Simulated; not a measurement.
**SiH₂Cl (doublet): correlated methods under varied settings at distance Cl1–H2 along a hydrogen transfer = 1.638 Å**

What do other methods and options give for SiH₂Cl (doublet) at this geometry, and how long do they take?

Method: the settings change from run to run; program: unnamed code, Gaussian basis.

9 further runs of the same task are left out: 8 that didn't finish, 1 set aside as unsound or not needed.

## (1) What is computed

The geometry derives from fragments relaxed apart (PBE0/def2-TZVP) and kept rigid, so it is no stationary point. A hydrogen atom is moved between rigid fragments.

4 atoms, charge 0, spin multiplicity 2.

Atoms are counted from 1 here; the program's logs count them from 0.

Bond lengths: H2–Si3 1.500 Å, Si3–H4 1.532 Å. Angles: H2–Si3–H4 105.0°.

## (2) MP2 on UHF/cc-pVDZ

in.yaml

```yaml
crystal:
  periodic: [false, false, false]
  atoms:
    - {symbol: Cl, position_ang: [-1.423945, 0.022748, 0.000000]}
    - {symbol: H, position_ang: [0.214055, 0.022748, 0.000000]}
    - {symbol: Si, position_ang: [1.714055, 0.022748, 0.000000]}
    - {symbol: H, position_ang: [2.110490, -1.456765, 0.000000]}
basis:
  gaussian: {orbitals: cc-pVDZ, fitting: {mean_field: def2-universal-jkfit}}
magnetization: {spin_polarized: true, initial_magnetization: 1}
correlation: {method: mp2, electrons: all}
scf: {lower_state_search: light}
output: {forces: true}
```

Launch:

```console
$ dft run in.yaml --threads 1 --pin off --events-out ev --progress --plain --max-ram 2393MiB
```

What it wrote:

```text
Functional definition: HF
  name "HF"
  cite "Fock, Z. Phys. 61, 126 (1930) doi:10.1007/BF01340294"
  parent pbe
  exchange = exact_x
  correlation = 0
292 factors; integrals over basis functions are off by at most 4.0e-1 eV
mean field evaluation 1: about -20392.5053 eV, gradient 1.3e1 eV
mean field evaluation 2: about -20393.8179 eV, gradient 6.3e0 eV
mean field evaluation 4: about -20394.1765 eV, gradient 1.1e0 eV
mean field evaluation 8: about -20394.2843 eV, gradient 1.0e-2 eV
mean field evaluation 16: about -20394.3482 eV, gradient 1.9e-6 eV
mean field evaluation 32: about -20391.7735 eV, gradient 9.2e-1 eV
mean field evaluation 64: about -20393.4814 eV, gradient 2.7e0 eV
mean field evaluation 96: about -20394.2843 eV, gradient 1.5e-2 eV
mean field -20394.34822408 eV, -749.4784734494 hartree, gradient 1.9e-6 eV, S^2 1.101547; 15 other end points of the search recorded, 0 dependent functions left out
reference -20394.34822408 eV, -749.4784734494 hartree; 17, 16 occupied and 29, 30 virtual orbitals, 292 factors
second order -6.07286328 eV of doubles, -0.00000000 eV of singles
the calculation of the forces begins
WARN: the results are in doubt because the forces break the atoms' symmetry
Total energy: -20400.42108736 eV, -749.7016470585 hartree
Atom 0 at    -1.423945     0.022748     0.000000 Å, force     0.486255    -0.117678     0.089330 eV/Å
Atom 1 at     0.214055     0.022748     0.000000 Å, force    -3.086821    -0.113504    -0.186879 eV/Å
Atom 2 at     1.714055     0.022748     0.000000 Å, force     2.980657     0.173628     0.097549 eV/Å
Atom 3 at     2.110490    -1.456765     0.000000 Å, force    -0.380090     0.057554    -0.000000 eV/Å
Dipole moment:     0.824828    -0.090116    -0.009487 e Å
In doubt: the forces break the atoms' symmetry
```

It took 3.1 s on 1 thread of Arm Neoverse V1, shared host.

From the report: ⟨S²⟩ of the determinant 1.102 (pure doublet: 0.75). Mind the lines of doubt at the end of the log.

## (3) CCSD(T) on ROHF/6-31G

in.yaml

```yaml
crystal:
  periodic: [false, false, false]
  atoms:
    - {symbol: Cl, position_ang: [-1.423945, 0.022748, 0.000000]}
    - {symbol: H, position_ang: [0.214055, 0.022748, 0.000000]}
    - {symbol: Si, position_ang: [1.714055, 0.022748, 0.000000]}
    - {symbol: H, position_ang: [2.110490, -1.456765, 0.000000]}
basis:
  gaussian: {orbitals: 6-31G}
magnetization: {spin_polarized: false, initial_magnetization: 1}
correlation: {method: ccsd_t, electrons: outside_noble_gas}
scf: {omitted_lower_state_checks: [cluster_reference]}
output: {forces: true}
```

Same command.

What it wrote, cut to the lines that bear on the results:

```text
Functional definition: HF
  name "HF"
  cite "Fock, Z. Phys. 61, 126 (1930) doi:10.1007/BF01340294"
  parent pbe
[...]
344 factors; integrals over basis functions are off by at most 2.5e-4 eV
[...]
mean field -20392.00155492 eV, -749.3922349483 hartree, gradient 1.3e-6 eV, S^2 0.750000; 7 other end points of the search recorded, 0 dependent functions left out
10 core orbitals not correlated: weight in the atoms' cores, before any rotation towards them, 1.000 or more for the frozen orbitals, at most 0.000 for the correlated occupied ones
reference -20392.00155492 eV, -749.3922349483 hartree; 7, 6 occupied and 13, 14 virtual orbitals, 344 factors
second order -2.34129949 eV of doubles, -0.09207055 eV of singles
cycle   1  -2.85176813 eV  change   -4.2e-1 eV  update   7.1e-2
[...]
cycle  18  -3.12242978 eV  change   -2.8e-8 eV  update   4.0e-7
perturbative correction -0.04894911 eV, -0.0017988465 hartree
[...]
Total energy: -20395.17293381 eV, -749.5087809727 hartree
Atom 0 at    -1.423945     0.022748     0.000000 Å, force    -0.934259    -0.099117     0.000000 eV/Å
Atom 1 at     0.214055     0.022748     0.000000 Å, force    -1.945384    -0.025625    -0.000000 eV/Å
Atom 2 at     1.714055     0.022748     0.000000 Å, force     2.963941     0.691659    -0.000000 eV/Å
Atom 3 at     2.110490    -1.456765     0.000000 Å, force    -0.084298    -0.566917     0.000000 eV/Å
Dipole moment:     0.791670    -0.109907     0.000000 e Å
Checks for a lower state left out: cluster_reference
```

Wall time 1.6 s (1 thread of Arm Neoverse V1, shared host).

From the report: correlation -3.1714 eV; T1 0.031; largest double amplitude 0.07.

## (4) BCCD(T) on ROHF/cc-pVDZ

in.yaml, as its differences from that of step 3:

```diff
@@ -8,6 +8,5 @@
 basis:
-  gaussian: {orbitals: 6-31G}
+  gaussian: {orbitals: cc-pVDZ, point_charges: [{charge: 0.50, position_ang: [6.413, 0.789, -0.685]}]}
 magnetization: {spin_polarized: false, initial_magnetization: 1}
-correlation: {method: ccsd_t, electrons: outside_noble_gas}
-scf: {omitted_lower_state_checks: [cluster_reference]}
+correlation: {method: bccd_t, electrons: valence}
 output: {forces: true}
```

Same command.

What it wrote, cut to the lines that bear on the results:

```text
Functional definition: HF
  name "HF"
  cite "Fock, Z. Phys. 61, 126 (1930) doi:10.1007/BF01340294"
  parent pbe
[...]
470 factors; integrals over basis functions are off by at most 1.3e-3 eV
[...]
mean field -20393.98065839 eV, -749.4649656593 hartree, gradient 7.4e-7 eV, S^2 0.750000; 5 other end points of the search recorded, 0 dependent functions left out
[...]
determinant -20393.98065839 eV, -749.4649656593 hartree, with singles and doubles -20401.27123024 eV, -749.7328892331 hartree
determinant -20392.81183626 eV, -749.4220122382 hartree, with singles and doubles -20400.51936498 eV, -749.7052586944 hartree
determinant -20392.27656236 eV, -749.4023412851 hartree, with singles and doubles -20399.26853188 eV, -749.6592914257 hartree
10 core orbitals not correlated: weight in the atoms' cores, before any rotation towards them, 1.000 or more for the frozen orbitals, at most 0.000 for the correlated occupied ones
reference -20393.98065839 eV, -749.4649656593 hartree; 7, 6 occupied and 29, 30 virtual orbitals, 470 factors
second order -6.09335614 eV of doubles, -0.11772546 eV of singles
cycle   1  -7.29435921 eV  change   -3.8e-3 eV  update   1.0e-2
[...]
cycle  20  -7.28517589 eV  change    4.6e-8 eV  update   6.7e-7
perturbative correction -0.16983258 eV, -0.0062412321 hartree
[...]
Total energy: -20401.43566686 eV, -749.7389321673 hartree
Atom 0 at    -1.423945     0.022748     0.000000 Å, force     0.024821    -0.075932    -0.007953 eV/Å
Atom 1 at     0.214055     0.022748     0.000000 Å, force    -2.314495    -0.140183     0.026844 eV/Å
Atom 2 at     1.714055     0.022748     0.000000 Å, force     2.613871     0.240939    -0.027495 eV/Å
Atom 3 at     2.110490    -1.456765     0.000000 Å, force    -0.330528    -0.037645     0.006846 eV/Å
Dipole moment:     0.473487    -0.065900     0.012200 e Å
```

Run time: 9.5 s. Hardware: 1 thread of Arm Neoverse V1, shared host.

From the report: correlation -7.4550 eV; largest double amplitude 0.07.

## (5) CCSD(T) on ROHF/cc-pVDZ

in.yaml, as its differences from that of step 4:

```diff
@@ -8,5 +8,5 @@
 basis:
-  gaussian: {orbitals: cc-pVDZ, point_charges: [{charge: 0.50, position_ang: [6.413, 0.789, -0.685]}]}
+  gaussian: {orbitals: cc-pVDZ}
 magnetization: {spin_polarized: false, initial_magnetization: 1}
-correlation: {method: bccd_t, electrons: valence}
+correlation: {method: ccsd_t, electrons: all}
 output: {forces: true}
```

Launched as before.

What it wrote, cut to the lines that bear on the results:

```text
Functional definition: HF
  name "HF"
  cite "Fock, Z. Phys. 61, 126 (1930) doi:10.1007/BF01340294"
  parent pbe
[...]
470 factors; integrals over basis functions are off by at most 1.3e-3 eV
[...]
mean field -20394.03768583 eV, -749.4670613790 hartree, gradient 1.7e-6 eV, S^2 0.750000; 6 other end points of the search recorded, 0 dependent functions left out
[...]
determinant -20394.03768583 eV, -749.4670613790 hartree, with singles and doubles -20401.65192723 eV, -749.7468795893 hartree
determinant -20392.96147847 eV, -749.4275114879 hartree, with singles and doubles -20400.93905928 eV, -749.7206821754 hartree
determinant -20392.10843267 eV, -749.3961626332 hartree, with singles and doubles -20399.41760591 eV, -749.6647697955 hartree
reference -20394.03768583 eV, -749.4670613790 hartree; 17, 16 occupied and 29, 30 virtual orbitals, 470 factors
second order -6.48700236 eV of doubles, -0.12083566 eV of singles
cycle   1  -7.61335225 eV  change    8.9e-4 eV  update   2.6e-3
[...]
cycle  13  -7.61422964 eV  change    4.8e-7 eV  update   4.6e-7
perturbative correction -0.17660430 eV, -0.0064900882 hartree
[...]
Total energy: -20401.82851977 eV, -749.7533692454 hartree
Atom 0 at    -1.423945     0.022748     0.000000 Å, force     0.036988    -0.086234     0.000000 eV/Å
Atom 1 at     0.214055     0.022748     0.000000 Å, force    -2.435052    -0.121781    -0.000000 eV/Å
Atom 2 at     1.714055     0.022748     0.000000 Å, force     2.701819     0.217765     0.000000 eV/Å
Atom 3 at     2.110490    -1.456765     0.000000 Å, force    -0.303755    -0.009749     0.000000 eV/Å
Dipole moment:     0.683865    -0.053504    -0.000000 e Å
```

It took 39 s on 1 thread of Arm Neoverse V1, shared host; peak memory 0.27 GiB.

From the report: correlation -7.7908 eV; T1 0.017; largest double amplitude 0.07.

## (6) The runs in one table

 † marks a result that the program doubts.

```
                                          level         correlated  functions  energy (eV)   time
                           MP2 on UHF/cc-pVDZ †                all         46  -20400.4211  3.1 s
                          CCSD(T) on ROHF/6-31G  outside noble gas         30  -20395.1729  1.6 s
BCCD(T) on ROHF/cc-pVDZ (beside a point charge)            valence         46  -20401.4357  9.5 s
                        CCSD(T) on ROHF/cc-pVDZ                all         46  -20401.8285   39 s
```

## (7) What came out

```
quantity                          value
    runs                              4
quickest   CCSD(T) on ROHF/6-31G, 1.6 s
 slowest  CCSD(T) on ROHF/cc-pVDZ, 39 s
```

In words: Total energies in different bases, with other cores or another treatment of relativity can't be set against each other. 
